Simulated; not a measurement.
# BSiHO (triplet): one geometry, many settings

What do other methods and options give for BSiHO (triplet) at this geometry, and how long do they take?

Computed with an electronic-structure code, Gaussian basis. Level: the settings change from run to run.

23 further runs of the same task are left out: 8 that didn't finish, 15 set aside as unsound or not needed.

## 1. What is computed

The geometry is a PBE0/def2-TZVP stationary point (not a proven minimum).

4 atoms, charge 0, spin multiplicity 3.

Atoms are counted from 1 here; the program's logs count them from 0.

Bond lengths: B1–Si2 1.800 Å, B1–H4 1.175 Å, Si2–O3 1.513 Å. Angles: Si2–B1–H4 180.0°, B1–Si2–O3 180.0°.

## 2. CCSD on ROHF/cc-pVDZ

in.yaml reads:

```yaml
crystal:
  periodic: [false, false, false]
  atoms:
    - {symbol: B, position_ang: [0.000000, 0.000000, 0.984275]}
    - {symbol: Si, position_ang: [0.000000, 0.000000, -0.815325]}
    - {symbol: O, position_ang: [0.000000, 0.000000, -2.328425]}
    - {symbol: H, position_ang: [0.000000, 0.000000, 2.159475]}
basis:
  gaussian: {orbitals: cc-pVDZ, fitting: {mean_field: def2-universal-jkfit}}
magnetization: {spin_polarized: false, initial_magnetization: 2}
correlation: {method: ccsd, electrons: outside_noble_gas, diis_vectors: 12}
scf: {lower_state_search: off}
output: {forces: true}
```

On the command line:

```bash
dft run in.yaml --threads 1 --pin off --events-out ev --progress --plain --max-ram 2393MiB
```

The log of the run (excerpt; [...] marks lines left out):

```text
Functional definition: HF
  name "HF"
  cite "Fock, Z. Phys. 61, 126 (1930) doi:10.1007/BF01340294"
  parent pbe
[...]
298 factors; integrals over basis functions are off by at most 2.3e-1 eV
[...]
mean field -10583.80353718 eV, -388.9476060318 hartree, gradient 2.4e-6 eV, S^2 2.000000; 0 other end points of the search recorded, 0 dependent functions left out
7 core orbitals not correlated: weight in the atoms' cores, before any rotation towards them, 1.000 or more for the frozen orbitals, at most 0.000 for the correlated occupied ones
reference -10583.80353718 eV, -388.9476060318 hartree; 8, 6 occupied and 36, 38 virtual orbitals, 298 factors
second order -9.06097838 eV of doubles, -0.05737459 eV of singles
cycle   1  -9.07830464 eV  change    4.2e-2 eV  update   1.4e-1
[...]
cycle  14  -9.61934820 eV  change    2.3e-6 eV  update   1.4e-6
[...]
Total energy: -10593.42288538 eV, -389.3011105578 hartree
Atom 0 at     0.000000     0.000000     0.984275 Å, force     0.000000     0.000000     0.093395 eV/Å
Atom 1 at     0.000000     0.000000    -0.815325 Å, force    -0.000000    -0.000000     1.421814 eV/Å
Atom 2 at     0.000000     0.000000    -2.328425 Å, force     0.000000     0.000000    -1.867543 eV/Å
Atom 3 at     0.000000     0.000000     2.159475 Å, force    -0.000000    -0.000000     0.352335 eV/Å
Dipole moment:    -0.000000    -0.000000     0.385839 e Å
Checks for a lower state left out: starts, cluster_reference, orbital_swaps, neighbouring_geometries, increment
```

Wall time 2.3 s (1 thread of Arm Neoverse V2, shared host).

From the report: correlation -9.6193 eV; T1 0.033; largest double amplitude 0.06.

## 3. CCSD on UHF/6-31G*

in.yaml reads:

```yaml
crystal:
  periodic: [false, false, false]
  atoms:
    - {symbol: B, position_ang: [0.000000, 0.000000, 0.984275]}
    - {symbol: Si, position_ang: [0.000000, 0.000000, -0.815325]}
    - {symbol: O, position_ang: [0.000000, 0.000000, -2.328425]}
    - {symbol: H, position_ang: [0.000000, 0.000000, 2.159475]}
basis:
  gaussian: {orbitals: "6-31G*"}
magnetization: {spin_polarized: true, initial_magnetization: 2}
correlation: {method: ccsd, electrons: outside_noble_gas}
```

Launched as before.

The log of the run (excerpt; [...] marks lines left out):

```text
Functional definition: HF
  name "HF"
  cite "Fock, Z. Phys. 61, 126 (1930) doi:10.1007/BF01340294"
  parent pbe
[...]
463 factors; integrals over basis functions are off by at most 1.0e-3 eV
[...]
mean field -10583.30630586 eV, -388.9293331176 hartree, gradient 2.9e-6 eV, S^2 2.025019; 4 other end points of the search recorded, 0 dependent functions left out
determinant -10583.30630586 eV, -388.9293331176 hartree, with singles and doubles -10592.42086511 eV, -389.2642869922 hartree
determinant -10580.65771269 eV, -388.8319991139 hartree, with singles and doubles -10589.49876842 eV, -389.1569019194 hartree
determinant -10579.91930030 eV, -388.8048629592 hartree, with singles and doubles -10588.19573602 eV, -389.1090163619 hartree
7 core orbitals not correlated: weight in the atoms' cores, before any rotation towards them, 1.000 or more for the frozen orbitals, at most 0.000 for the correlated occupied ones
reference -10583.30630586 eV, -388.9293331176 hartree; 8, 6 occupied and 36, 38 virtual orbitals, 463 factors
second order -8.67824349 eV of doubles, -0.00000000 eV of singles
cycle   1  -9.11518653 eV  change   -6.3e-4 eV  update   1.7e-3
[...]
cycle   9  -9.11579933 eV  change    6.6e-6 eV  update   2.1e-6
Total energy: -10592.42210518 eV, -389.2643325639 hartree
```

Run time: 4 s. Hardware: 1 thread of Arm Neoverse V2, shared host.

From the report: ⟨S²⟩ of the determinant 2.025 (pure triplet: 2.00); correlation -9.1158 eV; T1 0.027; largest double amplitude 0.06.

## 4. HF/cc-pVDZ

Edit in.yaml of step 3 so:

```diff
@@ -8,4 +8,5 @@
 basis:
-  gaussian: {orbitals: "6-31G*"}
-magnetization: {spin_polarized: true, initial_magnetization: 2}
-correlation: {method: ccsd, electrons: outside_noble_gas}
+  gaussian: {orbitals: cc-pVDZ}
+magnetization: {spin_polarized: false, initial_magnetization: 2}
+hamiltonian: {xc: hf}
+output: {orbitals: {seedname: orbitals}}
```

Same command.

The log of the run:

```text
Functional definition: HF
  name "HF"
  cite "Fock, Z. Phys. 61, 126 (1930) doi:10.1007/BF01340294"
  parent pbe
  exchange = exact_x
  correlation = 0
489 factors; integrals over basis functions are off by at most 1.2e-3 eV
mean field evaluation 1: about -10579.1722 eV, gradient 4.2e1 eV
mean field evaluation 2: about -10579.2330 eV, gradient 4.2e1 eV
mean field evaluation 4: about -10583.5803 eV, gradient 7.1e0 eV
mean field evaluation 8: about -10583.8049 eV, gradient 2.7e-1 eV
mean field evaluation 16: about -10574.3703 eV, gradient 4.6e1 eV
mean field evaluation 32: about -10578.6552 eV, gradient 1.1e1 eV
mean field -10583.80564369 eV, -388.9476834446 hartree, gradient 6.3e-5 eV, S^2 2.000000; 1 other end points of the search recorded, 0 dependent functions left out
reference -10583.80564369 eV, -388.9476834446 hartree; 15, 13 occupied and 36, 38 virtual orbitals, 489 factors
Total energy: -10583.80564369 eV, -388.9476834446 hartree
```

Wall time 0.39 s (1 thread of Arm Neoverse V2, shared host).

## 5. BCCD(T) on UHF/cc-pVDZ

Edit in.yaml of step 4 so:

```diff
@@ -9,4 +9,4 @@
   gaussian: {orbitals: cc-pVDZ}
-magnetization: {spin_polarized: false, initial_magnetization: 2}
-hamiltonian: {xc: hf}
-output: {orbitals: {seedname: orbitals}}
+magnetization: {spin_polarized: true, initial_magnetization: 2}
+correlation: {method: bccd_t, electrons: outside_noble_gas}
+scf: {lower_state_search: full}
```

Launched as before.

The log of the run (excerpt; [...] marks lines left out):

```text
Functional definition: HF
  name "HF"
  cite "Fock, Z. Phys. 61, 126 (1930) doi:10.1007/BF01340294"
  parent pbe
[...]
489 factors; integrals over basis functions are off by at most 1.2e-3 eV
[...]
mean field -10583.92772838 eV, -388.9521699743 hartree, gradient 5.7e-6 eV, S^2 2.023746; 10 other end points of the search recorded, 0 dependent functions left out
determinant -10583.92772838 eV, -388.9521699743 hartree, with singles and doubles -10593.42538909 eV, -389.3012025673 hartree
determinant -10580.90729430 eV, -388.8411710690 hartree, with singles and doubles -10590.12816210 eV, -389.1800317104 hartree
determinant -10580.46933943 eV, -388.8250765242 hartree, with singles and doubles -10589.18861576 eV, -389.1455040195 hartree
7 core orbitals not correlated: weight in the atoms' cores, before any rotation towards them, 1.000 or more for the frozen orbitals, at most 0.000 for the correlated occupied ones
reference -10583.92772838 eV, -388.9521699743 hartree; 8, 6 occupied and 36, 38 virtual orbitals, 489 factors
second order -9.00027408 eV of doubles, -0.00000000 eV of singles
cycle   1  -9.41740671 eV  change    8.0e-2 eV  update   2.9e-2
[...]
cycle  10  -9.43827735 eV  change   -1.2e-6 eV  update   9.1e-6
perturbative correction -0.44901455 eV, -0.0165009805 hartree
Total energy: -10593.81502029 eV, -389.3155212500 hartree
```

It took 5.5 s on 1 thread of Arm Neoverse V2, shared host.

From the report: ⟨S²⟩ of the determinant 2.024 (pure triplet: 2.00); correlation -9.8873 eV; largest double amplitude 0.06.

## 6. CCSD(T)/cc-pVDZ

Edit in.yaml of step 5 so:

```diff
@@ -10,3 +10,5 @@
 magnetization: {spin_polarized: true, initial_magnetization: 2}
-correlation: {method: bccd_t, electrons: outside_noble_gas}
-scf: {lower_state_search: full}
+hamiltonian: {xc: {name: B3LYP}}
+correlation: {method: ccsd_t, electrons: valence}
+scf: {lower_state_search: off}
+output: {forces: true}
```

Same command.

The log of the run (excerpt; [...] marks lines left out):

```text
Functional definition: B3LYP
  name "B3LYP"
  cite "Stephens, Devlin, Chabalowski & Frisch, J. Phys. Chem. 98, 11623 (1994) doi:10.1021/j100096a001"
  cite "Becke, Phys. Rev. A 38, 3098 (1988) doi:10.1103/PhysRevA.38.3098"
  cite "Lee, Yang & Parr, Phys. Rev. B 37, 785 (1988) doi:10.1103/PhysRevB.37.785"
  cite "Vosko, Wilk & Nusair, Can. J. Phys. 58, 1200 (1980) doi:10.1139/p80-159"
[...]
489 factors; integrals over basis functions are off by at most 1.2e-3 eV
[...]
mean field -10614.26684132 eV, -390.0671118101 hartree, gradient 6.5e-7 eV, S^2 2.007702; 0 other end points of the search recorded, 0 dependent functions left out
7 core orbitals not correlated: weight in the atoms' cores, before any rotation towards them, 1.000 or more for the frozen orbitals, at most 0.000 for the correlated occupied ones
reference -10583.30909199 eV, -388.9294355061 hartree; 8, 6 occupied and 36, 38 virtual orbitals, 489 factors
second order -9.82373057 eV of doubles, -0.41759372 eV of singles
cycle   1  -9.27923134 eV  change    9.4e-1 eV  update   1.8e-1
[...]
cycle  14  -9.96768480 eV  change    6.0e-7 eV  update   1.6e-6
perturbative correction -0.46722470 eV, -0.0171701911 hartree
[...]
Total energy: -10593.74400149 eV, -389.3129113573 hartree
Atom 0 at     0.000000     0.000000     0.984275 Å, force     0.000000     0.000000     0.227669 eV/Å
Atom 1 at     0.000000     0.000000    -0.815325 Å, force     0.000000    -0.000000     1.836919 eV/Å
Atom 2 at     0.000000     0.000000    -2.328425 Å, force     0.000000    -0.000000    -2.461910 eV/Å
Atom 3 at     0.000000     0.000000     2.159475 Å, force    -0.000000     0.000000     0.397322 eV/Å
Dipole moment:    -0.000000     0.000000     0.346762 e Å
Checks for a lower state left out: starts, cluster_reference, orbital_swaps, neighbouring_geometries, increment
```

Run time: 7 s. Hardware: 1 thread of Arm Neoverse V2, shared host.

From the report: ⟨S²⟩ of the determinant 2.008 (pure triplet: 2.00); correlation -10.4349 eV; T1 0.014; largest double amplitude 0.06. The orbitals are Kohn-Sham ones, so correlation energy and T1 don't compare with those on Hartree-Fock orbitals.

## 7. CISDT/STO-3G

Edit in.yaml of step 6 so:

```diff
@@ -8,6 +8,5 @@
 basis:
-  gaussian: {orbitals: cc-pVDZ}
-magnetization: {spin_polarized: true, initial_magnetization: 2}
-hamiltonian: {xc: {name: B3LYP}}
-correlation: {method: ccsd_t, electrons: valence}
+  gaussian: {orbitals: STO-3G}
+magnetization: {spin_polarized: false, initial_magnetization: 2}
+correlation: {active_space: {ras: {orbitals: [13, 2, 5], electrons: 28, max_holes: 3, max_particles: 3}, fixed_orbitals: true}}
 scf: {lower_state_search: off}
```

Same command.

The log of the run (excerpt; [...] marks lines left out):

```text
Functional definition: HF
  name "HF"
  cite "Fock, Z. Phys. 61, 126 (1930) doi:10.1007/BF01340294"
  parent pbe
[...]
243 factors; integrals over basis functions are off by at most 2.9e-5 eV
[...]
mean field -10453.67649683 eV, -384.1655255019 hartree, gradient 1.4e-6 eV, S^2 2.000000; 0 other end points of the search recorded, 0 dependent functions left out
reference -10453.67649683 eV, -384.1655255019 hartree; 15, 13 occupied and 5, 7 virtual orbitals, 243 factors
state -10458.90404267 eV, -384.3576342682 hartree
[...]
Total energy: -10458.90404267 eV, -384.3576342682 hartree
Atom 0 at     0.000000     0.000000     0.984275 Å, force    -0.000000    -0.000000    -1.576509 eV/Å
Atom 1 at     0.000000     0.000000    -0.815325 Å, force     0.000000     0.000000     5.516978 eV/Å
Atom 2 at     0.000000     0.000000    -2.328425 Å, force    -0.000000    -0.000000    -3.429541 eV/Å
Atom 3 at     0.000000     0.000000     2.159475 Å, force     0.000000     0.000000    -0.510928 eV/Å
Dipole moment:    -0.000000     0.000000    -0.167553 e Å
Checks for a lower state left out: starts, cluster_reference, orbital_swaps, neighbouring_geometries, increment
```

Wall time 12 s (1 thread of Arm Neoverse V2, shared host).

From the report: 209,584 determinants.

## 8. The runs in one table

Where basis and cores are those of an earlier UCCSDT(Q)/cc-pVDZ run (-10593.9021 eV), and the state is the same kind, the miss against it is given.

| level | correlated | functions | energy (eV) | from UCCSDT(Q) (meV) | time |
| --- | --- | --- | --- | --- | --- |
| CCSD on ROHF/cc-pVDZ | outside noble gas | 51 | -10593.4229 | 479.2 | 2.3 s |
| CCSD on UHF/6-31G* | outside noble gas | 51 | -10592.4221 |  | 4 s |
| HF/cc-pVDZ |  | 51 | -10583.8056 | 10096.4 | 0.39 s |
| BCCD(T) on UHF/cc-pVDZ | outside noble gas | 51 | -10593.8150 | 87.1 | 5.5 s |
| CCSD(T)/cc-pVDZ (on B3LYP orbitals) | valence | 51 | -10593.7440 | 158.1 | 7 s |
| CISDT/STO-3G | all | 20 | -10458.9040 |  | 12 s |

## 9. Outcome

```
quantity               value
    runs                   6
quickest  HF/cc-pVDZ, 0.39 s
 slowest  CISDT/STO-3G, 12 s
```

**Reading.** Total energies in different bases, with other cores or another treatment of relativity can't be set against each other. CISDT/STO-3G took 30 times as long as HF/cc-pVDZ; the jobs differ in more than the method. Among the correlated runs with a miss given, it spans +87 to +479 meV. Hartree-Fock, CASSCF and CASCI lack dynamic correlation by design. Cores frozen from Kohn-Sham orbitals shift the total energy.
